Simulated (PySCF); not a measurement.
# CO: core binding energies at several levels of theory

How much do the core binding energies of CO (`[C-]#[O+]`) depend on the level of theory, and what does each level cost?

The runs use PySCF 2.14.0, with density-fitted response routines of our own; the level of theory stands in each step. All values are computed, except where a source is named. Atoms count from 0, in the outputs and in this text.

**Measured values to compare with.**

From Zheng, Zhang, Jin, Southworth, Cheng, Phys. Chem. Chem. Phys. 2022, 24, 13587, for the gas: C1s binding energy of C0 296.21 eV; O1s binding energy of O1 542.55 eV.

How close the calculation comes is told below.

## (1) The starting structure

2 atoms, charge 0, multiplicity 1; geometry from: GFN2-xTB. The atoms were then displaced at random by about 0.01 Å, so the start is not that level's minimum.

Bonds of the start (Å): C0–O1 1.15.

## (2) Optimising the geometry at PBE0-D3(BJ)/def2-SVP

Job settings and geometry (Å):

```
{"job": {"xc": "PBE0", "basis": "def2-SVP", "d3": "d3bj", "grid": 1, "shake": 0.01, "kind": "geom"}, "charge": 0, "multiplicity": 1}
C      0.585420    -0.028570     0.001480
O     -0.567930    -0.000250    -0.013610
```

Command:

```
OMP_NUM_THREADS=1 python probes_run.py task.json out
```

The driver reads the jobs from task.json and runs them one after another.

What it wrote:

```text
step   0  E = -113.09489878  max force = 0.059680
step   1  E = -113.08174682  max force = 0.216284
step   2  E = -113.09505497  max force = 0.058301
step   3  E = -113.09633339  max force = 0.011958
step   4  E = -113.09639358  max force = 0.000906
step   5  E = -113.09639386  max force = 0.000089
optimisation converged
```

Run time: 1.4 s. Hardware: 1 thread of Arm Neoverse V1, shared host; peak memory 0.23 GiB.

Step by step: (the energy doesn't fall at every step)

```
step  energy from step 0 (eV)  largest force component (eV/Å)
   0                   0.0000                          3.0689
   1                   0.3579                         11.1218
   2                  -0.0043                          2.9980
   3                  -0.0390                          0.6149
   4                  -0.0407                          0.0466
   5                  -0.0407                          0.0046
```

The bond:

```
 bond  before (Å)  after (Å)  change (Å)
C0–O1       1.154      1.128      -0.026
```

The end geometry stands in the next job.

```csv
at the end point,value
point group (found at 0.08 Å tolerance),Cinfv
"rotational constants (GHz, main isotopes)","57.923, 57.923"
dipole moment (D),0.21
```

## (3) Core-electron binding energies: SCAN, X2C

Job settings and geometry (Å):

```
{"job": {"kind": "xps"}, "charge": 0, "multiplicity": 1}
C     -0.510057    -0.227320     0.054389
O      0.527545     0.198507    -0.066531
```

Level: delta-SCF UKS SCAN, pcX-2 on the ionised atom, pcseg-1 elsewhere, spin-free X2C.

What it wrote:

```text
ground state, core basis on atom 0 (C), 59 functions
  cycle   1  E = -113.29466371  |g| = 4.55e-01
  cycle   2  E = -113.00380448  |g| = 1.31e+00
  cycle   3  E = -113.33104576  |g| = 5.32e-02
  cycle   4  E = -113.33170341  |g| = 1.30e-02
  cycle   5  E = -113.33174185  |g| = 1.71e-03
  cycle   6  E = -113.33174271  |g| = 2.38e-04
  E(ground) = -113.33569352 Eh
hole in C 1s of atom 0
  cycle   1  E = -101.97271133  |g| = 1.44e+00
  cycle   2  E = -100.22929680  |g| = 2.39e+00
  cycle   3  E = -101.82663300  |g| = 1.26e+00
  cycle   4  E = -102.44083652  |g| = 8.69e-02
  cycle   5  E = -102.44320434  |g| = 2.16e-02
  cycle   6  E = -102.44360713  |g| = 1.00e-02
  cycle   7  E = -102.44378990  |g| = 6.44e-03
  cycle   8  E = -102.44389875  |g| = 1.94e-03
  cycle   9  E = -102.44390524  |g| = 4.19e-04
  E(ion) = -102.44600854 Eh   <S^2> = 0.8177   hole on atom = 1.000   binding energy = 296.323 eV
ground state, core basis on atom 1 (O), 59 functions
  cycle   1  E = -113.35685631  |g| = 1.01e-01
  cycle   2  E = -113.35497622  |g| = 1.12e-01
  cycle   3  E = -113.35600061  |g| = 8.04e-02
  cycle   4  E = -113.35719732  |g| = 4.54e-03
  cycle   5  E = -113.35720261  |g| = 1.56e-04
  E(ground) = -113.35764479 Eh
hole in O 1s of atom 1
  cycle   1  E = -92.64992337  |g| = 2.21e+00
  cycle   2  E = -92.23820285  |g| = 2.16e+00
  cycle   3  E = -93.28889272  |g| = 6.49e-01
  cycle   4  E = -93.39982029  |g| = 2.21e-01
  cycle   5  E = -93.41902531  |g| = 2.96e-02
  cycle   6  E = -93.41932821  |g| = 2.92e-03
  cycle   7  E = -93.41933347  |g| = 1.23e-03
  cycle   8  E = -93.41933458  |g| = 4.25e-04
  E(ion) = -93.42158036 Eh   <S^2> = 0.7674   hole on atom = 1.000   binding energy = 542.488 eV
```

Run time: 1.1 s. Hardware: 1 thread of Arm Neoverse V1, shared host; peak memory 0.25 GiB.

The holes in one table. −ε is the ground-state orbital energy:

| hole | stands for | environment | ΔSCF (eV) | −ε (eV) | ⟨S²⟩ | measured (eV) |
| --- | --- | --- | --- | --- | --- | --- |
| C1s on C0 | C0 | carbon of CO | 296.32 | 276.7 | 0.818 | 296.21 |
| O1s on O1 | O1 | oxygen bonded to C | 542.49 | 519.4 | 0.767 | 542.55 |

Measured: gas; Zheng, Zhang, Jin, Southworth, Cheng, Phys. Chem. Chem. Phys. 2022, 24, 13587.

## (4) X-ray photoelectron lines: r2SCAN, X2C

Job settings and geometry (Å):

```
{"job": {"kind": "xps", "xc": "r2SCAN"}, "charge": 0, "multiplicity": 1}
C     -0.510057    -0.227320     0.054389
O      0.527545     0.198507    -0.066531
```

Method: delta-SCF UKS r2SCAN, pcX-2 on the ionised atom, pcseg-1 elsewhere, spin-free X2C.

What it wrote:

```text
ground state, core basis on atom 0 (C), 59 functions
  cycle   1  E = -113.27781376  |g| = 4.85e-01
  cycle   2  E = -112.93816939  |g| = 1.41e+00
  cycle   3  E = -113.31957386  |g| = 5.36e-02
  cycle   4  E = -113.32028768  |g| = 1.37e-02
  cycle   5  E = -113.32032720  |g| = 2.48e-03
  cycle   6  E = -113.32032920  |g| = 2.70e-04
  E(ground) = -113.31983016 Eh
hole in C 1s of atom 0
  cycle   1  E = -101.96980092  |g| = 1.44e+00
  cycle   2  E = -100.24048046  |g| = 2.38e+00
  cycle   3  E = -101.80618322  |g| = 1.27e+00
  cycle   4  E = -102.42910377  |g| = 7.51e-02
  cycle   5  E = -102.43134746  |g| = 1.83e-02
  cycle   6  E = -102.43169400  |g| = 8.83e-03
  cycle   7  E = -102.43183566  |g| = 5.68e-03
  cycle   8  E = -102.43191931  |g| = 1.05e-03
  cycle   9  E = -102.43191985  |g| = 8.84e-05
  E(ion) = -102.43155012 Eh   <S^2> = 0.8081   hole on atom = 1.000   binding energy = 296.285 eV
ground state, core basis on atom 1 (O), 59 functions
  cycle   1  E = -113.34271681  |g| = 1.09e-01
  cycle   2  E = -113.33958267  |g| = 1.40e-01
  cycle   3  E = -113.34198213  |g| = 8.05e-02
  cycle   4  E = -113.34317271  |g| = 1.17e-03
  cycle   5  E = -113.34317333  |g| = 1.71e-04
  E(ground) = -113.34341807 Eh
hole in O 1s of atom 1
  cycle   1  E = -92.64301055  |g| = 2.21e+00
  cycle   2  E = -92.18991865  |g| = 2.19e+00
  cycle   3  E = -93.28251508  |g| = 6.31e-01
  cycle   4  E = -93.38748777  |g| = 2.29e-01
  cycle   5  E = -93.40782832  |g| = 2.06e-02
  cycle   6  E = -93.40798779  |g| = 2.76e-03
  cycle   7  E = -93.40799126  |g| = 8.14e-04
  cycle   8  E = -93.40799210  |g| = 1.61e-04
  E(ion) = -93.40787510 Eh   <S^2> = 0.7640   hole on atom = 1.000   binding energy = 542.474 eV
```

Run time: 1.1 s. Hardware: 1 thread of Arm Neoverse V1, shared host; peak memory 0.25 GiB.

Binding energies by hole, beside the orbital energy of the ground state; the difference holds orbital relaxation and, for a density functional, its self-interaction error:

```
     hole  stands for         environment  ΔSCF (eV)  −ε (eV)   ⟨S²⟩  measured (eV)
C1s on C0          C0        carbon of CO     296.29    276.3  0.808         296.21
O1s on O1          O1  oxygen bonded to C     542.47    518.9  0.764         542.55
```

Measured: gas; Zheng, Zhang, Jin, Southworth, Cheng, Phys. Chem. Chem. Phys. 2022, 24, 13587.

## (5) X-ray photoelectron lines: B3LYP, X2C

Job settings and geometry (Å):

```
{"job": {"kind": "xps", "xc": "B3LYP"}, "charge": 0, "multiplicity": 1}
C     -0.510057    -0.227320     0.054389
O      0.527545     0.198507    -0.066531
```

Method: delta-SCF UKS B3LYP, pcX-2 on the ionised atom, pcseg-1 elsewhere, spin-free X2C.

What it wrote:

```text
ground state, core basis on atom 0 (C), 59 functions
  cycle   1  E = -113.33576489  |g| = 5.22e-01
  cycle   2  E = -113.05641456  |g| = 1.33e+00
  cycle   3  E = -113.38591955  |g| = 2.58e-02
  cycle   4  E = -113.38606700  |g| = 9.77e-03
  cycle   5  E = -113.38608856  |g| = 1.82e-03
  cycle   6  E = -113.38608951  |g| = 2.32e-04
  E(ground) = -113.38611957 Eh
hole in C 1s of atom 0
  cycle   1  E = -102.02738410  |g| = 1.45e+00
  cycle   2  E = -100.61763896  |g| = 2.29e+00
  cycle   3  E = -102.04444119  |g| = 1.10e+00
  cycle   4  E = -102.48379217  |g| = 8.31e-02
  cycle   5  E = -102.48638255  |g| = 1.64e-02
  cycle   6  E = -102.48661745  |g| = 6.40e-03
  cycle   7  E = -102.48674592  |g| = 2.72e-03
  cycle   8  E = -102.48678350  |g| = 4.01e-04
  cycle   9  E = -102.48678342  |g| = 8.71e-05
  E(ion) = -102.48681100 Eh   <S^2> = 0.7845   hole on atom = 1.000   binding energy = 296.585 eV
ground state, core basis on atom 1 (O), 59 functions
  cycle   1  E = -113.40864381  |g| = 7.23e-02
  cycle   2  E = -113.40777447  |g| = 7.97e-02
  cycle   3  E = -113.40849502  |g| = 4.51e-02
  cycle   4  E = -113.40885186  |g| = 2.12e-03
  cycle   5  E = -113.40885258  |g| = 5.91e-05
  E(ground) = -113.40884297 Eh
hole in O 1s of atom 1
  cycle   1  E = -92.71198905  |g| = 2.22e+00
  cycle   2  E = -92.35764863  |g| = 2.15e+00
  cycle   3  E = -93.40390197  |g| = 4.94e-01
  cycle   4  E = -93.46754779  |g| = 1.61e-01
  cycle   5  E = -93.47706103  |g| = 9.74e-03
  cycle   6  E = -93.47710598  |g| = 1.51e-03
  cycle   7  E = -93.47710825  |g| = 6.06e-04
  cycle   8  E = -93.47710850  |g| = 1.83e-04
  E(ion) = -93.47710701 Eh   <S^2> = 0.7597   hole on atom = 1.000   binding energy = 542.370 eV
```

It took 1.1 s on 1 thread of Arm Neoverse V1, shared host; peak memory 0.25 GiB.

Binding energies by hole, beside the orbital energy of the ground state; the difference holds orbital relaxation and, for a density functional, its self-interaction error:

```csv
hole,stands for,environment,ΔSCF (eV),−ε (eV),⟨S²⟩,measured (eV)
C1s on C0,C0,carbon of CO,296.59,280.2,0.784,296.21
O1s on O1,O1,oxygen bonded to C,542.37,523.8,0.760,542.55
```

Measured: gas; Zheng, Zhang, Jin, Southworth, Cheng, Phys. Chem. Chem. Phys. 2022, 24, 13587.

## (6) X-ray photoelectron lines: PBE0, X2C

Job settings and geometry (Å):

```
{"job": {"kind": "xps", "xc": "PBE0"}, "charge": 0, "multiplicity": 1}
C     -0.510057    -0.227320     0.054389
O      0.527545     0.198507    -0.066531
```

With the program's defaults for keys left out, this is: delta-SCF UKS PBE0, pcX-2 on the ionised atom, pcseg-1 elsewhere, spin-free X2C.

What it wrote:

```text
ground state, core basis on atom 0 (C), 59 functions
  cycle   1  E = -113.20950992  |g| = 4.84e-01
  cycle   2  E = -113.01061100  |g| = 1.15e+00
  cycle   3  E = -113.25374213  |g| = 1.61e-02
  cycle   4  E = -113.25379256  |g| = 5.94e-03
  cycle   5  E = -113.25380001  |g| = 1.04e-03
  cycle   6  E = -113.25380028  |g| = 1.33e-04
  E(ground) = -113.25384335 Eh
hole in C 1s of atom 0
  cycle   1  E = -101.91796375  |g| = 1.45e+00
  cycle   2  E = -100.75382655  |g| = 2.14e+00
  cycle   3  E = -101.98885897  |g| = 1.04e+00
  cycle   4  E = -102.37638699  |g| = 7.38e-02
  cycle   5  E = -102.37863328  |g| = 1.58e-02
  cycle   6  E = -102.37895024  |g| = 7.91e-03
  cycle   7  E = -102.37919945  |g| = 3.40e-03
  cycle   8  E = -102.37926287  |g| = 2.85e-04
  cycle   9  E = -102.37926282  |g| = 3.06e-05
  E(ion) = -102.37930468 Eh   <S^2> = 0.8049   hole on atom = 1.000   binding energy = 295.911 eV
ground state, core basis on atom 1 (O), 59 functions
  cycle   1  E = -113.27691345  |g| = 9.41e-02
  cycle   2  E = -113.27609998  |g| = 7.73e-02
  cycle   3  E = -113.27644252  |g| = 6.31e-02
  cycle   4  E = -113.27713813  |g| = 7.04e-04
  cycle   5  E = -113.27713779  |g| = 9.63e-05
  E(ground) = -113.27712762 Eh
hole in O 1s of atom 1
  cycle   1  E = -92.59823485  |g| = 2.22e+00
  cycle   2  E = -92.35622379  |g| = 2.04e+00
  cycle   3  E = -93.30402705  |g| = 4.55e-01
  cycle   4  E = -93.35955735  |g| = 1.39e-01
  cycle   5  E = -93.36661156  |g| = 6.83e-03
  cycle   6  E = -93.36664285  |g| = 1.81e-03
  cycle   7  E = -93.36664703  |g| = 6.77e-04
  cycle   8  E = -93.36664793  |g| = 2.21e-04
  E(ion) = -93.36664820 Eh   <S^2> = 0.7616   hole on atom = 1.000   binding energy = 541.792 eV
```

It took 1 s on 1 thread of Arm Neoverse V1, shared host; peak memory 0.25 GiB.

Binding energies by hole, beside the orbital energy of the ground state; the difference holds orbital relaxation and, for a density functional, its self-interaction error:

```csv
hole,stands for,environment,ΔSCF (eV),−ε (eV),⟨S²⟩,measured (eV)
C1s on C0,C0,carbon of CO,295.91,281.5,0.805,296.21
O1s on O1,O1,oxygen bonded to C,541.79,525.9,0.762,542.55
```

Measured: gas; Zheng, Zhang, Jin, Southworth, Cheng, Phys. Chem. Chem. Phys. 2022, 24, 13587.

## (7) Core holes by ΔSCF: PBE, X2C

Job settings and geometry (Å):

```
{"job": {"kind": "xps", "xc": "PBE"}, "charge": 0, "multiplicity": 1}
C     -0.510057    -0.227320     0.054389
O      0.527545     0.198507    -0.066531
```

With the program's defaults for keys left out, this is: delta-SCF UKS PBE, pcX-2 on the ionised atom, pcseg-1 elsewhere, spin-free X2C.

What it wrote:

```text
ground state, core basis on atom 0 (C), 59 functions
  cycle   1  E = -113.21336127  |g| = 5.03e-01
  cycle   2  E = -112.75390575  |g| = 1.63e+00
  cycle   3  E = -113.25752489  |g| = 7.00e-02
  cycle   4  E = -113.25878026  |g| = 1.95e-02
  cycle   5  E = -113.25886303  |g| = 4.20e-03
  cycle   6  E = -113.25886645  |g| = 6.97e-04
  cycle   7  E = -113.25886675  |g| = 2.21e-05
  E(ground) = -113.25892159 Eh
hole in C 1s of atom 0
  cycle   1  E = -101.94259802  |g| = 1.46e+00
  cycle   2  E = -99.79627392  |g| = 2.60e+00
  cycle   3  E = -101.66146480  |g| = 1.39e+00
  cycle   4  E = -102.40370609  |g| = 8.37e-02
  cycle   5  E = -102.40643695  |g| = 1.87e-02
  cycle   6  E = -102.40662891  |g| = 3.98e-03
  cycle   7  E = -102.40665580  |g| = 2.49e-03
  cycle   8  E = -102.40666505  |g| = 1.16e-03
  cycle   9  E = -102.40666617  |g| = 2.56e-04
  E(ion) = -102.40671805 Eh   <S^2> = 0.7826   hole on atom = 1.000   binding energy = 295.303 eV
ground state, core basis on atom 1 (O), 59 functions
  cycle   1  E = -113.28157620  |g| = 1.18e-01
  cycle   2  E = -113.27871365  |g| = 1.35e-01
  cycle   3  E = -113.27950653  |g| = 1.15e-01
  cycle   4  E = -113.28190735  |g| = 3.14e-03
  cycle   5  E = -113.28190921  |g| = 2.27e-04
  E(ground) = -113.28189545 Eh
hole in O 1s of atom 1
  cycle   1  E = -92.61363274  |g| = 2.23e+00
  cycle   2  E = -91.92896790  |g| = 2.40e+00
  cycle   3  E = -93.20745292  |g| = 7.47e-01
  cycle   4  E = -93.34794735  |g| = 2.80e-01
  cycle   5  E = -93.37887664  |g| = 3.54e-02
  cycle   6  E = -93.37933201  |g| = 4.20e-03
  cycle   7  E = -93.37933723  |g| = 3.19e-04
  E(ion) = -93.37933887 Eh   <S^2> = 0.7591   hole on atom = 1.000   binding energy = 541.576 eV
```

Run time: 0.76 s. Hardware: 1 thread of Arm Neoverse V1, shared host; peak memory 0.25 GiB.

The holes in one table. −ε is the ground-state orbital energy:

```
     hole  stands for         environment  ΔSCF (eV)  −ε (eV)   ⟨S²⟩  measured (eV)
C1s on C0          C0        carbon of CO     295.30    272.1  0.783         296.21
O1s on O1          O1  oxygen bonded to C     541.58    513.4  0.759         542.55
```

Measured: gas; Zheng, Zhang, Jin, Southworth, Cheng, Phys. Chem. Chem. Phys. 2022, 24, 13587.

## (8) Core holes by ΔSCF: TPSS, X2C

Job settings and geometry (Å):

```
{"job": {"kind": "xps", "xc": "TPSS"}, "charge": 0, "multiplicity": 1}
C     -0.510057    -0.227320     0.054389
O      0.527545     0.198507    -0.066531
```

With the program's defaults for keys left out, this is: delta-SCF UKS TPSS, pcX-2 on the ionised atom, pcseg-1 elsewhere, spin-free X2C.

What it wrote:

```text
ground state, core basis on atom 0 (C), 59 functions
  cycle   1  E = -113.35014109  |g| = 5.15e-01
  cycle   2  E = -112.91150833  |g| = 1.59e+00
  cycle   3  E = -113.39632247  |g| = 7.00e-02
  cycle   4  E = -113.39756950  |g| = 1.75e-02
  cycle   5  E = -113.39763610  |g| = 3.28e-03
  cycle   6  E = -113.39763858  |g| = 4.86e-04
  E(ground) = -113.39775880 Eh
hole in C 1s of atom 0
  cycle   1  E = -102.04901018  |g| = 1.46e+00
  cycle   2  E = -100.05582868  |g| = 2.53e+00
  cycle   3  E = -101.81870872  |g| = 1.34e+00
  cycle   4  E = -102.51280853  |g| = 8.33e-02
  cycle   5  E = -102.51546572  |g| = 1.96e-02
  cycle   6  E = -102.51568112  |g| = 5.92e-03
  cycle   7  E = -102.51572824  |g| = 3.40e-03
  cycle   8  E = -102.51574719  |g| = 1.00e-03
  cycle   9  E = -102.51574820  |g| = 1.15e-04
  E(ion) = -102.51588374 Eh   <S^2> = 0.7858   hole on atom = 1.000   binding energy = 296.111 eV
ground state, core basis on atom 1 (O), 59 functions
  cycle   1  E = -113.42053923  |g| = 6.94e-01
  cycle   2  E = -113.41742432  |g| = 1.41e-01
  cycle   3  E = -113.39464101  |g| = 3.81e-01
  cycle   4  E = -113.42094775  |g| = 1.70e-03
  cycle   5  E = -113.42094797  |g| = 7.70e-04
  cycle   6  E = -113.42094870  |g| = 2.09e-04
  E(ground) = -113.42093744 Eh
hole in O 1s of atom 1
  cycle   1  E = -92.72109988  |g| = 2.23e+00
  cycle   2  E = -92.13003316  |g| = 2.33e+00
  cycle   3  E = -93.34090112  |g| = 6.90e-01
  cycle   4  E = -93.46056946  |g| = 2.65e-01
  cycle   5  E = -93.48795891  |g| = 2.79e-02
  cycle   6  E = -93.48824456  |g| = 3.11e-03
  cycle   7  E = -93.48824772  |g| = 4.87e-04
  E(ion) = -93.48822986 Eh   <S^2> = 0.7600   hole on atom = 1.000   binding energy = 542.397 eV
```

It took 1.2 s on 1 thread of Arm Neoverse V1, shared host; peak memory 0.25 GiB.

The holes in one table. −ε is the ground-state orbital energy:

| hole | stands for | environment | ΔSCF (eV) | −ε (eV) | ⟨S²⟩ | measured (eV) |
| --- | --- | --- | --- | --- | --- | --- |
| C1s on C0 | C0 | carbon of CO | 296.11 | 274.8 | 0.786 | 296.21 |
| O1s on O1 | O1 | oxygen bonded to C | 542.40 | 516.9 | 0.760 | 542.55 |

Measured: gas; Zheng, Zhang, Jin, Southworth, Cheng, Phys. Chem. Chem. Phys. 2022, 24, 13587.

## (9) X-ray photoelectron lines: HF, X2C

Job settings and geometry (Å):

```
{"job": {"kind": "xps", "xc": "HF"}, "charge": 0, "multiplicity": 1}
C     -0.510057    -0.227320     0.054389
O      0.527545     0.198507    -0.066531
```

Method: delta-SCF UKS HF, pcX-2 on the ionised atom, pcseg-1 elsewhere, spin-free X2C.

What it wrote:

```text
ground state, core basis on atom 0 (C), 59 functions
  cycle   1  E = -112.75068087  |g| = 4.84e-01
  cycle   2  E = -112.77379204  |g| = 4.03e-01
  cycle   3  E = -112.80217150  |g| = 3.62e-02
  cycle   4  E = -112.80250411  |g| = 8.49e-03
  cycle   5  E = -112.80252546  |g| = 8.15e-04
  cycle   6  E = -112.80252566  |g| = 1.33e-04
  E(ground) = -112.80252566 Eh
hole in C 1s of atom 0
  cycle   1  E = -101.43885835  |g| = 1.43e+00
  cycle   2  E = -101.59272567  |g| = 9.50e-01
  cycle   3  E = -101.83506474  |g| = 3.99e-01
  cycle   4  E = -101.88853660  |g| = 3.68e-02
  cycle   5  E = -101.89018358  |g| = 2.66e-02
  cycle   6  E = -101.89200348  |g| = 2.66e-02
  cycle   7  E = -101.89187149  |g| = 2.65e-02
  cycle   8  E = -101.87431368  |g| = 5.16e-02
  cycle   9  E = -101.87327344  |g| = 4.87e-02
  cycle  10  E = -101.90177438  |g| = 1.22e-01
  cycle  11  E = -101.90234350  |g| = 1.13e-01
  cycle  12  E = -101.90120351  |g| = 1.12e-01
  cycle  13  E = -101.90451531  |g| = 2.01e-02
  cycle  14  E = -101.90765733  |g| = 4.43e-03
  cycle  15  E = -101.90768257  |g| = 1.04e-02
  cycle  16  E = -101.90776731  |g| = 2.61e-03
  cycle  17  E = -101.90777966  |g| = 2.03e-04
  E(ion) = -101.90777966 Eh   <S^2> = 1.3077   hole on atom = 1.000   binding energy = 296.461 eV
ground state, core basis on atom 1 (O), 59 functions
  cycle   1  E = -112.82707520  |g| = 3.53e-02
  cycle   2  E = -112.82713933  |g| = 1.41e-02
  cycle   3  E = -112.82716479  |g| = 7.03e-03
  cycle   4  E = -112.82717254  |g| = 3.13e-04
  E(ground) = -112.82717254 Eh
hole in O 1s of atom 1
  cycle   1  E = -92.14844076  |g| = 2.19e+00
  cycle   2  E = -92.61029630  |g| = 1.20e+00
  cycle   3  E = -92.91853510  |g| = 1.31e-01
  cycle   4  E = -92.92402026  |g| = 2.77e-02
  cycle   5  E = -92.92462326  |g| = 1.35e-02
  cycle   6  E = -92.92491269  |g| = 4.96e-03
  cycle   7  E = -92.92496166  |g| = 1.80e-03
  cycle   8  E = -92.92496733  |g| = 2.71e-04
  E(ion) = -92.92496733 Eh   <S^2> = 0.7769   hole on atom = 1.000   binding energy = 541.567 eV
```

Wall time 0.52 s (1 thread of Arm Neoverse V1, shared host); peak memory 0.25 GiB.

The holes in one table. −ε is the ground-state orbital energy:

```csv
hole,stands for,environment,ΔSCF (eV),−ε (eV),⟨S²⟩,measured (eV)
C1s on C0,C0,carbon of CO,296.46 (doubtful),309.2,1.308,296.21
O1s on O1,O1,oxygen bonded to C,541.57,562.7,0.777,542.55
```

Measured: gas; Zheng, Zhang, Jin, Southworth, Cheng, Phys. Chem. Chem. Phys. 2022, 24, 13587.

Doubtful: the ion did not converge, its hole moved, or its ⟨S²⟩ is well above 0.75.

(Part 1 of 2 ends here.)
